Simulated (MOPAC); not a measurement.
Job for MOPAC: AM1 on PH3 (SMILES P).

```
AM1 1SCF PRECISE CHARGE=0 THREADS=1
H3P

P     -0.24764424 1     0.17427799 1    -0.36627793 1
H      0.82048349 1    -0.50433316 1    -0.99940564 1
H     -1.26217927 1    -0.59182909 1    -0.98737294 1
H     -0.29698101 1     1.22822421 1    -1.30892415 1
```

Program output:

```
*******************************************************************************
 **                                                                           **
 **                              MOPAC v23.2.5                                **
 **                                                                           **
 *******************************************************************************
 ** MOPAC's Digital Object Identifier: https://doi.org/10.5281/zenodo.6511958 **
 **                                                                           **
 ** Please cite the open-source release paper for use of this MOPAC version:  **
 ** J. E. Moussa and J. J. P. Stewart (2026)                                  **
 ** MOPAC: An open-source semiempirical molecular orbital program             **
 ** J. Open Source Softw., 11(119), 8025, https://doi.org/10.21105/joss.08025 **
 *******************************************************************************

                              AM1 CALCULATION RESULTS

 *******************************************************************************
 *  AM1        - The AM1 Hamiltonian to be used
 *
 *
 *
 *                 CHARGE ON SYSTEM = 0
 *
 *
 *
 *  PRECISE    - TIGHTER CRITERIA TO BE USED
 *  1SCF       - DO 1 SCF AND THEN STOP
 *  THREADS=1  - MULTI-THREADING NOT USED
 *  T=         - A TIME OF 172800.0 SECONDS REQUESTED
 *  DUMP=N     - RESTART FILE WRITTEN EVERY 7200.0 SECONDS REQUESTED
 *******************************************************************************
AM1 1SCF PRECISE CHARGE=0 THREADS=1
 H3P

   ATOM   CHEMICAL          X               Y               Z
  NUMBER   SYMBOL      (ANGSTROMS)     (ANGSTROMS)     (ANGSTROMS)

     1       P         -0.24764424  *   0.17427799  *  -0.36627793  *
     2       H          0.82048349  *  -0.50433316  *  -0.99940564  *
     3       H         -1.26217927  *  -0.59182909  *  -0.98737294  *
     4       H         -0.29698101  *   1.22822421  *  -1.30892415  *



          CARTESIAN COORDINATES

    NO.       ATOM           X           Y           Z

     1         P         -0.2476      0.1743     -0.3663
     2         H          0.8205     -0.5043     -0.9994
     3         H         -1.2622     -0.5918     -0.9874
     4         H         -0.2970      1.2282     -1.3089

  H: (AM1): M.J.S. DEWAR ET AL, J. AM. CHEM. SOC. 107 3902-3909 (1985)
  P: (AM1): M.J.S.DEWAR, JIE, C, THEOCHEM, 187, 1 (1989)

           Empirical Formula: H3 P  =     4 atoms



      MOLECULAR POINT GROUP   :   C3v


      RHF CALCULATION, NO. OF DOUBLY OCCUPIED LEVELS = 4


 -------------------------------------------------------------------------------
 AM1 1SCF PRECISE CHARGE=0 THREADS=1
 H3P



     1SCF WAS SPECIFIED, SO BFGS WAS NOT USED
     SCF FIELD WAS ACHIEVED


                              AM1 CALCULATION
                                                       MOPAC v23.2.5 Linux




          FINAL HEAT OF FORMATION =         12.18220 KCAL/MOL =      50.97032 KJ/MOL


          COSMO AREA              =         62.22 SQUARE ANGSTROMS
          COSMO VOLUME            =         44.37 CUBIC ANGSTROMS

          IONIZATION POTENTIAL    =         10.508806 EV
          HOMO LUMO ENERGIES (EV) =        -10.509  1.185
          NO. OF FILLED LEVELS    =          4
          MOLECULAR WEIGHT        =         33.9975         POINT GROUP:  C3v

          MOLECULAR DIMENSIONS (Angstroms)

            Atom       Atom       Distance
            H     4    H     3     2.08509
            H     3    H     2     1.80524
            H     2    P     1     0.74379


          SCF CALCULATIONS        =          1





   ATOM   CHEMICAL          X               Y               Z
  NUMBER   SYMBOL      (ANGSTROMS)     (ANGSTROMS)     (ANGSTROMS)

     1       P         -0.24764424  *   0.17427799  *  -0.36627793  *
     2       H          0.82048349  *  -0.50433316  *  -0.99940564  *
     3       H         -1.26217927  *  -0.59182909  *  -0.98737294  *
     4       H         -0.29698101  *   1.22822421  *  -1.30892415  *

                             CARTESIAN COORDINATES

   1    P       -0.247644240     0.174277990    -0.366277930
   2    H        0.820483490    -0.504333160    -0.999405640
   3    H       -1.262179270    -0.591829090    -0.987372940
   4    H       -0.296981010     1.228224210    -1.308924150


           Empirical Formula: H3 P  =     4 atoms



      MOLECULAR POINT GROUP   :   C3v


                  EIGENVALUES
 -20.92242 -12.77746 -12.77534 -10.50881   1.18540   1.70840   1.70971


              NET ATOMIC CHARGES AND DIPOLE CONTRIBUTIONS

  ATOM NO.   TYPE          CHARGE      No. of ELECS.   s-Pop       p-Pop
    1          P          -0.079857        5.0799     1.80910     3.27076
    2          H           0.026612        0.9734     0.97339
    3          H           0.026619        0.9734     0.97338
    4          H           0.026626        0.9734     0.97337
 DIPOLE           X         Y         Z       TOTAL
 POINT-CHG.     0.001    -0.050    -0.281     0.285
 HYBRID         0.004    -0.362    -2.035     2.067
 SUM            0.004    -0.411    -2.316     2.352


          ATOMIC ORBITAL ELECTRON POPULATIONS

     Atom    s        px        py        pz
    1  P   1.80910   1.03184   1.03710   1.20182
    2  H   0.97339
    3  H   0.97338
    4  H   0.97337

 **********************
 *                    *
 * JOB ENDED NORMALLY *
 *                    *
 **********************




 == MOPAC DONE ==
```

The run finished.

Cost: very roughly 0.03 core-seconds.
